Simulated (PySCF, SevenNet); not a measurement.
For rock-salt NaF, the machine-learned potential SevenNet-l3i5 (trained on PBE and PBE+U data) gives:

* **lattice parameter a**: 4.698 Å
* **bulk modulus B0**: 43.1 GPa

What does Hartree–Fock in PySCF (GTH pseudopotentials, Gaussian basis) give for the same quantities?


- lattice constant a: 4.610 Å (falls by 1.9 %)
- bulk modulus: 53.1 GPa (increases by 23 %)

For comparison: lattice constant a 4.582 Å (measured, static lattice: zero-point anharmonic expansion removed; as tabulated in Mejia-Rodriguez and Trickey (2018), arXiv:1807.09216); bulk modulus 53.1 GPa (measured, 0 K value with the zero-point phonon effect removed; as tabulated in Mejia-Rodriguez and Trickey (2018), arXiv:1807.09216).

Changes are worked out from the printed values.

Unless a cell is named, each level is at its own relaxed cell (SevenNet-l3i5 12.96, Hartree–Fock 12.25 Å³/atom).
